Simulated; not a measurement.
# O₂ (triplet): correlated methods under varied settings, part 2 of 2

Gaussian basis; the settings change from run to run. The steps go on from the part before.

### 10 MRCISD+Q(relaxed)(6,6)/def2-SVP

Input file in.yaml:

```yaml
crystal:
  periodic: [false, false, false]
  atoms:
    - {symbol: O, position_ang: [0.000000, 0.000000, 0.000000]}
    - {symbol: O, position_ang: [0.000000, 0.000000, 1.192971]}
basis:
  gaussian: {orbitals: def2-SVP, fitting: {mean_field: def2-universal-jkfit}}
magnetization: {spin_polarized: false, initial_magnetization: 2}
correlation: {method: fic_mrcisd_q_relaxed, electrons: valence, active_space: {window: {electrons: 6, orbitals: 6}, states: [{multiplicity: 3, weights: [1, 1, 1]}, {multiplicity: 5, weights: [1]}], root: 0}}
scf: {lower_state_search: light}
```

On the command line:

```
$ dft run in.yaml --threads 1 --pin off --events-out ev --progress --plain --max-ram 2502MiB
```

Output:

```text
Functional definition: HF
  name "HF"
  cite "Fock, Z. Phys. 61, 126 (1930) doi:10.1007/BF01340294"
  parent pbe
  exchange = exact_x
  correlation = 0
154 factors; integrals over basis functions are off by at most 9.7e-2 eV
mean field evaluation 1: about -4066.8799 eV, gradient 1.6e1 eV
mean field evaluation 2: about -4067.3302 eV, gradient 4.8e0 eV
mean field evaluation 4: about -4067.3712 eV, gradient 1.4e-1 eV
mean field evaluation 8: about -4067.1299 eV, gradient 2.1e0 eV
mean field evaluation 16: about -4067.3615 eV, gradient 2.1e-1 eV
mean field -4067.37121500 eV, -149.4731351879 hartree, gradient 1.2e-6 eV, S^2 2.000000; 2 other end points of the search recorded, 0 dependent functions left out
reference -4067.37121500 eV, -149.4731351879 hartree; 9, 7 occupied and 19, 21 virtual orbitals, 154 factors
state -4068.75647673 eV, -149.5240426178 hartree
state -4063.09882340 eV, -149.3161276927 hartree
state -4063.04695583 eV, -149.3142215947 hartree
contracted CI cycle   1: correlation 0.00000000 eV, 0.0000000000 hartree, residual 3.20e1 eV
contracted CI cycle   2: correlation -7.73271241 eV, -0.2841719396 hartree, residual 6.27e0 eV
contracted CI cycle   3: correlation -8.11480511 eV, -0.2982135875 hartree, residual 2.19e0 eV
contracted CI cycle   4: correlation -8.16039009 eV, -0.2998888047 hartree, residual 6.56e-1 eV
contracted CI cycle   5: correlation -8.16504036 eV, -0.3000596987 hartree, residual 2.05e-1 eV
contracted CI cycle   6: correlation -8.16544681 eV, -0.3000746354 hartree, residual 7.07e-2 eV
contracted CI cycle   7: correlation -8.16549541 eV, -0.3000764215 hartree, residual 2.17e-2 eV
contracted CI cycle   8: correlation -8.16549996 eV, -0.3000765888 hartree, residual 6.92e-3 eV
contracted CI cycle   9: correlation -8.16550048 eV, -0.3000766080 hartree, residual 2.51e-3 eV
contracted CI cycle  10: correlation -8.16550056 eV, -0.3000766108 hartree, residual 1.12e-3 eV
state -4068.75647673 eV, -149.5240426178 hartree; corrected -4077.55079407 eV, -149.8472278187 hartree
contracted CI cycle   1: correlation 0.00000000 eV, 0.0000000000 hartree, residual 3.09e1 eV
contracted CI cycle   2: correlation -7.19231908 eV, -0.2643128510 hartree, residual 4.61e0 eV
contracted CI cycle   3: correlation -7.39013890 eV, -0.2715825955 hartree, residual 1.16e0 eV
contracted CI cycle   4: correlation -7.40454470 eV, -0.2721119986 hartree, residual 3.26e-1 eV
contracted CI cycle   5: correlation -7.40566512 eV, -0.2721531733 hartree, residual 1.01e-1 eV
contracted CI cycle   6: correlation -7.40579996 eV, -0.2721581288 hartree, residual 4.41e-2 eV
contracted CI cycle   7: correlation -7.40584272 eV, -0.2721597002 hartree, residual 3.36e-2 eV
contracted CI cycle   8: correlation -7.40586256 eV, -0.2721604292 hartree, residual 2.11e-2 eV
contracted CI cycle   9: correlation -7.40586776 eV, -0.2721606204 hartree, residual 9.09e-3 eV
contracted CI cycle  10: correlation -7.40586859 eV, -0.2721606506 hartree, residual 2.80e-3 eV
contracted CI cycle  11: correlation -7.40586866 eV, -0.2721606532 hartree, residual 7.46e-4 eV
state -4063.09882340 eV, -149.3161276927 hartree; corrected -4070.99685642 eV, -149.6063750526 hartree
contracted CI cycle   1: correlation 0.00000000 eV, 0.0000000000 hartree, residual 3.10e1 eV
contracted CI cycle   2: correlation -7.25265262 eV, -0.2665300678 hartree, residual 4.62e0 eV
contracted CI cycle   3: correlation -7.45705712 eV, -0.2740417948 hartree, residual 1.35e0 eV
contracted CI cycle   4: correlation -7.47529037 eV, -0.2747118540 hartree, residual 5.85e-1 eV
contracted CI cycle   5: correlation -7.48983987 eV, -0.2752465384 hartree, residual 1.21e0 eV
contracted CI cycle   6: correlation -7.46456474 eV, -0.2743176945 hartree, residual 8.10e-1 eV
contracted CI cycle   7: correlation -7.46971686 eV, -0.2745070314 hartree, residual 3.06e-1 eV
contracted CI cycle   8: correlation -7.47066380 eV, -0.2745418309 hartree, residual 1.10e-1 eV
contracted CI cycle   9: correlation -7.47078657 eV, -0.2745463427 hartree, residual 3.25e-2 eV
contracted CI cycle  10: correlation -7.47079821 eV, -0.2745467704 hartree, residual 1.06e-2 eV
contracted CI cycle  11: correlation -7.47079952 eV, -0.2745468184 hartree, residual 4.20e-3 eV
contracted CI cycle  12: correlation -7.47079977 eV, -0.2745468276 hartree, residual 1.99e-3 eV
contracted CI cycle  13: correlation -7.47079986 eV, -0.2745468308 hartree, residual 2.45e-3 eV
contracted CI cycle  14: correlation -7.47080008 eV, -0.2745468389 hartree, residual 5.23e-3 eV
contracted CI cycle  15: correlation -7.47079977 eV, -0.2745468278 hartree, residual 2.28e-3 eV
contracted CI cycle  16: correlation -7.47079981 eV, -0.2745468293 hartree, residual 7.21e-4 eV
state -4063.04695583 eV, -149.3142215947 hartree; corrected -4071.01943777 eV, -149.6072049019 hartree
state -4054.54188262 eV, -149.0016659192 hartree
contracted CI cycle   1: correlation -0.00000000 eV, -0.0000000000 hartree, residual 3.02e1 eV
contracted CI cycle   2: correlation -7.02590864 eV, -0.2581973801 hartree, residual 4.19e0 eV
contracted CI cycle   3: correlation -7.19063957 eV, -0.2642511302 hartree, residual 9.40e-1 eV
contracted CI cycle   4: correlation -7.19931563 eV, -0.2645699697 hartree, residual 2.39e-1 eV
contracted CI cycle   5: correlation -7.19993921 eV, -0.2645928855 hartree, residual 6.93e-2 eV
contracted CI cycle   6: correlation -7.19999362 eV, -0.2645948850 hartree, residual 2.37e-2 eV
contracted CI cycle   7: correlation -7.20000147 eV, -0.2645951736 hartree, residual 9.46e-3 eV
contracted CI cycle   8: correlation -7.20000274 eV, -0.2645952202 hartree, residual 3.93e-3 eV
contracted CI cycle   9: correlation -7.20000297 eV, -0.2645952288 hartree, residual 1.95e-3 eV
contracted CI cycle  10: correlation -7.20000302 eV, -0.2645952306 hartree, residual 7.71e-4 eV
state -4054.54188262 eV, -149.0016659192 hartree; corrected -4062.21507978 eV, -149.2836507136 hartree
Total energy: -4077.55079407 eV, -149.8472278187 hartree
```

Wall time 2.8 s (1 thread of Arm Neoverse V1, shared host).

From the report: 200 determinants; active occupations (of the averaged states) 1.83, 1.39, 1.36, 1.16, 0.25, 0.01.

### 11 The runs in one table

```csv
level,correlated,functions,energy (eV),time
CCSD(T) on UHF/cc-pVDZ,valence,28,-4081.3015,0.57 s
BCCD(T) on UHF/6-31G,outside noble gas,18,-4075.7665,0.42 s
CCSD on UHF/cc-pVTZ-DK,outside noble gas,60,-4087.5657,1.1 s
CCSD on ROHF/def2-SVP,all,28,-4077.3763,0.42 s
CCSD(T)/def2-SVP (on PBE orbitals),outside noble gas,28,-4077.5345,0.9 s
"CASSCF(4,3)/cc-pVDZ",,28,-4071.1115,0.18 s
CCSD on ROHF/6-31G (beside a point charge),valence,18,-4075.5587,0.48 s
CCSD on UHF/cc-pVDZ,outside noble gas,28,-4081.0474,1.4 s
"MRCISD+Q(relaxed)(6,6)/def2-SVP (lowest root of an average)",valence,28,-4077.5508,2.8 s
```

### 12 Results

This closing draws on all 2 parts.

| quantity | value |
| --- | --- |
| runs | 9 |
| quickest | CASSCF(4,3)/cc-pVDZ, 0.18 s |
| slowest | MRCISD+Q(relaxed)(6,6)/def2-SVP (lowest root of an average), 2.8 s |

**Reading.** Total energies in different bases, with other cores or another treatment of relativity can't be set against each other. MRCISD+Q(relaxed)(6,6)/def2-SVP (lowest root of an average) took 16 times as long as CASSCF(4,3)/cc-pVDZ; the jobs differ in more than the method.
